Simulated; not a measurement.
# Si³⁺ in [Ne] 3s1: an all-electron calculation

Wanted: eigenvalues, radial structure and energy terms of the silicon ion Si3+.

The numbers are computed with a radial shooting solver on a logarithmic mesh, Libxc functionals (scalar-relativistic Kohn-Sham, BLYP, spin-polarised, spherical densities, point nucleus; open shells are filled with parallel spins first), except any that are marked as measured or tabulated.

## (1) The system

| Item | Value |
| --- | --- |
| element | silicon (Z = 14) |
| charge | +3 |
| electrons | 11 |
| configuration | [Ne] 3s1 |

Outer shells as boxes (Hund's rule):

Si³⁺
```
[Ne] core
3s [↑ ]
```

## (2) The run

Settings of this run:

```text
Z 14
configuration [Ne] 3s1
relativity scalar-relativistic
functional b88,lyp
spin polarised
nucleus point
c 137.035999084
```

Q: Predict the outcome of this run.

The runs gave:

```
                        quantity                   value
                    total energy      -287.90422 hartree
exchange-correlation share of it                  6.94 %
                            −T/E                  1.0027
          highest occupied level       3s up, -40.435 eV
    most extended occupied level  3s up, <r> = 1.83 bohr
 radius at density 0.001 e/bohr³               3.01 bohr
    maxima of the radial density                       2
         ionisation energy, NIST        45.142 (exp.) eV
```

**Reading.** The radial density shows 2 maxima for 3 occupied principal shells; where shells overlap, one shows as a shoulder or not at all. −T/E is 1.003: with relativity the kinetic term as defined here no longer equals −E. Minus the highest eigenvalue, 40.435 eV, is 90 % of the tabulated ionisation energy (45.142 eV); the potential of a semilocal functional falls off too fast, so its top eigenvalue is too shallow. 

**Sources of the measured values.**

From NIST: ionisation energy of Si³⁺ 45.1418 eV.

Timing: the run behind this needed 0.13 s on one thread (processor not recorded).
